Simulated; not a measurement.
# B2H2 (singlet): inputs that go wrong

2 inputs are run for B2H2 (singlet) as typed; the log has to tell whether the result can be used and what must change.

Computed with an electronic-structure code, Gaussian basis. Level: the settings change from run to run.

### 1 The system

The geometry is a PBE0/def2-TZVP stationary point (not a proven minimum).

4 atoms, charge 0, spin multiplicity 1.

Atoms are counted from 1 here; the program's logs count them from 0.

Bond lengths: B1–B2 1.762 Å, B1–H3 1.199 Å, B1–H4 1.199 Å. Angles: B2–B1–H3 121.3°, B2–B1–H4 121.3°, H3–B1–H4 117.3°.

### 2 Try 1

File in.yaml:

```yaml
crystal:
  periodic: [false, false, false]
  atoms:
    - {symbol: B, position_ang: [0.000000, 0.000000, 0.752901]}
    - {symbol: B, position_ang: [0.000000, 0.000000, -1.009563]}
    - {symbol: H, position_ang: [0.000000, 1.023985, 1.376457]}
    - {symbol: H, position_ang: [0.000000, -1.023985, 1.376457]}
basis:
  gaussian: {orbitals: def2-TZVPP}
magnetization: {spin_polarized: false}
correlation: {method: ccsdtq, electrons: all}
```

The run is started by

```
$ dft run in.yaml --threads 1 --pin off --events-out ev --progress --plain --max-ram 2393MiB
```

Standard output:

```text
Functional definition: HF
  name "HF"
  cite "Fock, Z. Phys. 61, 126 (1930) doi:10.1007/BF01340294"
  parent pbe
  exchange = exact_x
  correlation = 0
1111 factors; integrals over basis functions are off by at most 2.5e-7 eV
mean field evaluation 1: about -1369.6715 eV, gradient 1.2e1 eV
mean field evaluation 2: about -1369.6710 eV, gradient 1.2e1 eV
mean field evaluation 4: about -1370.5695 eV, gradient 8.7e-1 eV
mean field evaluation 8: about -1370.5756 eV, gradient 4.7e-4 eV
mean field evaluation 16: about -1363.5338 eV, gradient 2.4e1 eV
mean field evaluation 32: about -1367.7305 eV, gradient 1.4e-3 eV
mean field evaluation 64: about -1367.7305 eV, gradient 1.9e-6 eV
mean field -1370.57563609 eV, -50.3677256168 hartree, gradient 1.2e-6 eV, S^2 0.000000; 4 other end points of the search recorded, 0 dependent functions left out; unrestricted orbitals would lower it
determinant -1370.57563609 eV, -50.3677256168 hartree, with singles and doubles -1377.06840835 eV, -50.6063305963 hartree
determinant -1367.73052616 eV, -50.2631697555 hartree, with singles and doubles -1374.95492436 eV, -50.5286614921 hartree
reference -1370.57563609 eV, -50.3677256168 hartree; 6, 6 occupied and 84, 84 virtual orbitals, 1111 factors
Error: with its amplitudes the run needs 47.02 GiB of memory by its plan, which may be too low or too high, and 2.33 GiB are given
refused for memory
```

Run time: 2.5 s. Hardware: 1 thread of Arm Neoverse V1, shared host.

**Diagnosis.** The run was refused for memory. The method is too large for the memory allowed. To mend it, freeze cores, shrink the basis or take a lower level.

### 3 Try 2

File in.yaml:

```yaml
crystal:
  periodic: [false, false, false]
  atoms:
    - {symbol: B, position_ang: [0.000000, 0.000000, 0.752901]}
    - {symbol: B, position_ang: [0.000000, 0.000000, -1.009563]}
    - {symbol: H, position_ang: [0.000000, 1.023985, 1.376457]}
    - {symbol: H, position_ang: [0.000000, -1.023985, 1.376457]}
basis:
  gaussian: {orbitals: cc-pVTZ, point_charges: [{charge: -1.00, position_ang: [3.677, 0.536, -0.784]}]}
correlation: {method: fic_mrcisd_q, electrons: valence, active_space: {window: {electrons: 2, orbitals: 2}, states: [{multiplicity: 1, weights: [1, 1]}], root: 2}}
scf: {lower_state_search: full}
```

Same command.

Standard output:

```text
Error: the active space averages no state 2, counted from zero
```

It took 0.03 s on 1 thread of Arm Neoverse V1, shared host.

**Diagnosis.** The run was refused. The root asked for lies beyond the states averaged. Cure: average more states or name a lower root.

### 4 How the runs ended

| try | level | ended | cause | time |
| --- | --- | --- | --- | --- |
| 1 | CCSDTQ on RHF/def2-TZVPP | out of memory | the method is too large for the memory allowed | 2.5 s |
| 2 | MRCISD+Q(2,2)/cc-pVTZ | refused | the root asked for lies beyond the states averaged | 0.03 s |

1 out of memory, 1 refused.
